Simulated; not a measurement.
Problem. CuAu (L1₀ or tetragonal B2, P4/mmm) is relaxed with plane-wave PAW PBE. What lattice parameters of the conventional cell result?

Solution. a = 2.877 Å, c = 3.624 Å.

Measured, for comparison: a (Å) 2.800 [temperature not stated; as given in Niraj K. Nepal, Santosh Adhikari, Jefferson E. Bates et al., Physical review. B. (2019), arXiv:1905.09348] against 2.877; c (Å) 3.670 [temperature not stated; as given in arXiv:1607.02532] against 3.624. The calculation is for a static lattice.

Symmetry was held in the PBE relaxation. No spin polarisation was allowed. Axis ratios of metals converge slowly with the k-mesh, so a and c are less sure than the volume. Scalar-relativistic: spin–orbit coupling is off unless named, which matters more the heavier the elements.

Potentials: the later of the program's two PAW sets.
